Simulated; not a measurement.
Task: P (black phosphorus, Cmce) is relaxed with PBE+D3(BJ) (plane waves, PAW). What lattice parameters of the conventional cell result?

Result: a = 3.323 Å, b = 10.198 Å, c = 4.160 Å.

Task: Give the free coordinates with the occupied sites.

Result: In one choice of origin and axes:

| atom | site | symmetry | x | y | z |
|---|---|---|---|---|---|
| P | 8f | m.. | 0.0000 | 0.3936 | 0.4283 |

Task: Is it a metal or does it have a gap at this level?

Result: No gap at this level.

Measured, for comparison: gap (eV) 0.35 [temperature not stated; as given in arXiv:1807.05623] against 0.00. The calculation is for a static lattice.

The cell was relaxed with PBE+D3(BJ) under the symmetry of its start.

Potentials: the later of the program's two PAW sets.
